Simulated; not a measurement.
Results of RPBE (plane waves, PAW) for 1T (CdI2-type) ZrS2.

Settings: plane-wave cutoff 520 eV, 12×12×6 k mesh (along the axes of the cell as run), Fermi–Dirac smearing 0.01 eV, scalar-relativistic PAW data made under PBE.

Computed at the level's own relaxed cell.

Question: What does this level give for the equilibrium lattice constant a, smallest direct gap on the k points sampled, band gap and volume per atom?

Answer: 
- equilibrium lattice constant a: 3.720 Å
- smallest direct gap on the k points sampled: 1.74 eV
- band gap: 1.29 eV
- volume per atom: 30.68 Å³/atom

Measured, for comparison: band gap 1.7 eV (temperature not stated, not corrected to a static lattice, fundamental, indirect, our sources range from 1.68 to 1.78; as tabulated in Rybak et al. (2022), arXiv:2210.12074); lattice constant a 3.662 Å (temperature not stated, not corrected to a static lattice; as tabulated in Björkman (2014), arXiv:1406.2436). Computed (rounded) less measured: lattice constant a +1.6 %.

Note: for a layered or molecular solid the relaxed cell lies over 5 % above the published volume, where the minimum can be shallow; the cell comes from a level without a dispersion term, which matters for the spacing of layers, chains or molecules.

Spin–orbit coupling is not included.

Static lattice: no zero-point or thermal effects.

It cost very roughly 6 core-minutes of CPU time.
